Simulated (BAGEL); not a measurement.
**NH3 (ammonia): HF/6-31G(d) (density fitting with cc-pvqz-jkfit, spherical functions)**

What is the energy change on altering one bond length of NH3 (ammonia) at HF/6-31G* (density fitting with cc-pvqz-jkfit, spherical functions)? 

The results are computed with BAGEL 1.2.2.

4 further runs of the same task are left out: 4 set aside as unsound or not needed.

**Measured values to compare with.**

From NIST CCCBDB, for the gas: dipole moment 1.47 D.

The results are compared with them further down.

### Step 1. Starting point

NH3: 4 atoms, total charge 0, spin state singlet. SMILES: `N`. The coordinates come from a PBE0-D4/def2-TZVP relaxation.

Bond lengths: N1–H2 1.013 Å, N1–H3 1.013 Å, N1–H4 1.013 Å. Angles: H2–N1–H3 107.1°, H2–N1–H4 107.1°, H3–N1–H4 107.1°.

### Step 2. The energy at HF/6-31G(d) (density fitting with cc-pvqz-jkfit, spherical functions)

job.json reads:

```json
{ "bagel": [

{
  "title": "molecule",
  "basis": "6-31gs.json",
  "df_basis": "cc-pvqz-jkfit",
  "angstrom": true,
  "geometry": [
    { "atom": "N", "xyz": [      -0.069910,       0.249470,       0.110930 ] },
    { "atom": "H", "xyz": [       0.490470,      -0.301820,       0.749180 ] },
    { "atom": "H", "xyz": [      -0.887480,      -0.301940,      -0.118910 ] },
    { "atom": "H", "xyz": [       0.466920,       0.354280,      -0.741200 ] }
  ]
},

{ "title": "hf" },

{ "title": "print", "file": "orbitals.molden", "orbitals": true }

]}
```

The basis set 6-31G* is read from a file made from the Basis Set Exchange's data (not shown).

The run is started by

```bash
BAGEL_NUM_THREADS=1 BAGEL job.json > job.out
```

The log of the run:

```text
* using 1 threads per process

  ===============================================================
  ===============================================================

  *** Geometry ***

  { "atom" : "N", "xyz" : [     -0.132111,      0.471430,      0.209627 ] },
  { "atom" : "H", "xyz" : [      0.926854,     -0.570357,      1.415745 ] },
  { "atom" : "H", "xyz" : [     -1.677094,     -0.570584,     -0.224707 ] },
  { "atom" : "H", "xyz" : [      0.882351,      0.669492,     -1.400665 ] },

  Number of auxiliary basis functions:      259

  Since a DF basis is specified, we compute 2- and 3-index integrals:
    o Being stored without compression. Storage requirement is 0.001 GB

  Number of basis functions:       20
  Number of electrons      :       10

    * METHOD: MOLECULE                             0.04

  *** RHF ***

  === Nuclear Repulsion ===
    11.9495390114

      * DIIS with orbital gradients will be used.

  === RHF iteration (6-31gs.json) ===
      0        -56.07295667          0.06131966           0.00
      1        -56.15602169          0.02889800           0.00
      2        -56.18307925          0.00334620           0.00
      3        -56.18344691          0.00032520           0.00
      4        -56.18345380          0.00009961           0.00
      5        -56.18345508          0.00002472           0.00
      6        -56.18345516          0.00000503           0.00
      7        -56.18345516          0.00000061           0.00
      8        -56.18345516          0.00000012           0.00
      9        -56.18345516          0.00000003           0.00
     10        -56.18345516          0.00000001           0.00
    * SCF iteration converged.

    * Permanent dipole moment:
           (   -0.187316,     0.668458,     0.297235) a.u.

    * METHOD: HF                                   0.03

    * METHOD: PRINT                                0.00

  ===============================================================
```

Wall time 0.18 s (1 thread of Arm Neoverse V1, shared host).

### Step 3. The distorted shape

hf.json reads:

```json
{ "bagel" : [

{
  "title" : "molecule",
  "basis" : "6-31gs.json",
  "df_basis" : "cc-pvqz-jkfit",
  "angstrom" : "true",
  "geometry" : [
    { "atom" : "N", "xyz" : [   -0.338349,    0.197060,    0.537033 ] },
    { "atom" : "H", "xyz" : [    0.222031,   -0.354230,    1.175283 ] },
    { "atom" : "H", "xyz" : [   -1.155919,   -0.354350,    0.307193 ] },
    { "atom" : "H", "xyz" : [    0.466920,    0.354280,   -0.741200 ] }
  ]
},
{ "title" : "hf" },
{ "title" : "print", "file" : "orbitals.molden", "orbitals" : "true" }

]}
```

The basis set 6-31G* is read from a file made from the Basis Set Exchange's data (not shown).

The run is started by

```bash
BAGEL_NUM_THREADS=1 BAGEL hf.json > hf.out
```

The log of the run:

```text
* using 1 threads per process

  ===============================================================
  ===============================================================

  *** Geometry ***

  { "atom" : "N", "xyz" : [     -0.639387,      0.372389,      1.014845 ] },
  { "atom" : "H", "xyz" : [      0.419578,     -0.669398,      2.220963 ] },
  { "atom" : "H", "xyz" : [     -2.184370,     -0.669624,      0.580511 ] },
  { "atom" : "H", "xyz" : [      0.882351,      0.669492,     -1.400665 ] },

  Number of auxiliary basis functions:      259

  Since a DF basis is specified, we compute 2- and 3-index integrals:
    o Being stored without compression. Storage requirement is 0.001 GB

  Number of basis functions:       20
  Number of electrons      :       10

    * METHOD: MOLECULE                             0.04

  *** RHF ***

  === Nuclear Repulsion ===
    10.5944755536

      * DIIS with orbital gradients will be used.

  === RHF iteration (6-31gs.json) ===
      0        -55.94316564          0.06663454           0.00
      1        -56.03257413          0.04018472           0.00
      2        -56.08578145          0.00406869           0.00
      3        -56.08673613          0.00070986           0.00
      4        -56.08678621          0.00021308           0.00
      5        -56.08679163          0.00002678           0.00
      6        -56.08679171          0.00000852           0.00
      7        -56.08679172          0.00000173           0.00
      8        -56.08679172          0.00000078           0.00
      9        -56.08679172          0.00000018           0.00
     10        -56.08679172          0.00000009           0.00
     11        -56.08679172          0.00000003           0.00
     12        -56.08679172          0.00000000           0.00
    * SCF iteration converged.

    * Permanent dipole moment:
           (   -0.112083,     0.707823,     0.177808) a.u.

    * METHOD: HF                                   0.03

    * METHOD: PRINT                                0.00

  ===============================================================
```

Run time: 0.18 s. Hardware: 1 thread of Arm Neoverse V1, shared host.

### Step 4. What came out

Level: HF/6-31G* (density fitting with cc-pvqz-jkfit, spherical functions).

| quantity | value |
| --- | --- |
| first shape: total energy | -56.18346 Eh |
| first shape: dipole moment | 1.92 D |
| first shape: HOMO energy | -11.43 eV |
| first shape: LUMO energy | 6.07 eV |
| first shape: HOMO–LUMO gap | 17.50 eV |
| distorted shape: total energy | -56.08679 Eh |
| distorted shape: dipole moment | 1.88 D |
| distorted shape: HOMO energy | -11.23 eV |
| distorted shape: LUMO energy | 3.56 eV |
| distorted shape: HOMO–LUMO gap | 14.79 eV |
| energy change with the N1–H4 bond stretched from 1.013 to 1.519 Å | 2.630 eV |

What this shows: With the N1–H4 bond stretched from 1.013 to 1.519 Å the energy rises by 2.63 eV (61 kcal/mol). The first shape isn't relaxed at this level, so the change isn't measured from a minimum. The measured dipole moment is 1.47 D (NIST CCCBDB); the computed value is 0.45 D (31 %) too high.
